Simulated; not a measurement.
# Ru: computed property card

Ru:
```
Ru
1.0
    2.69050     0.00000     0.00000
   -1.34525     2.33004     0.00000
    0.00000     0.00000     4.25101
Ru
2
Direct
  0.33333   0.66667   0.75000
  0.66667   0.33333   0.25000
```

Space group P6_3/mmc (No. 194), hcp (Mg type); conventional cell a = 2.690 Å, b = 2.690 Å, c = 4.251 Å, α = 90.00°, β = 90.00°, γ = 120.00°.

Method: the unnamed program at the PBEsol level (PAW). Structure relaxed to zero pressure with the same functional. Other levels are named where they apply.

**Cell and energy**

- Volume per atom: 13.32 Å³
- Density: 12.60 g/cm³

**Electronic structure**

- Electronic character = metallic (no gap)
- Density of states at the Fermi level = 0.79 states/eV per atom (mean over ±0.08 eV)

Measured values beside these (the calculation is for a static lattice, so differences also hold thermal and zero-point effects unless the basis says static lattice):

| quantity | measured | PBEsol | basis and source |
|---|---|---|---|
| V (Å³/atom) | 13.45 | 13.32 | static lattice; 0 K; as given in K. Lejaeghere, V. Van Speybroeck, G. Van Oost et al., Critical reviews in solid state and materials sciences (2013), arXiv:1204.2733 |

The cell was relaxed with PBEsol under the symmetry of its start. The run is not spin-polarised. Axis ratios of metals converge slowly with the k-mesh, so a and c are less sure than the volume. Scalar-relativistic: spin–orbit coupling is off unless named, which matters more the heavier the elements.

Potentials: the earlier of the program's two PAW sets. The files were generated under PBE; for other functionals the program regenerates the frozen cores, and for LDA and PBEsol the local potential too.
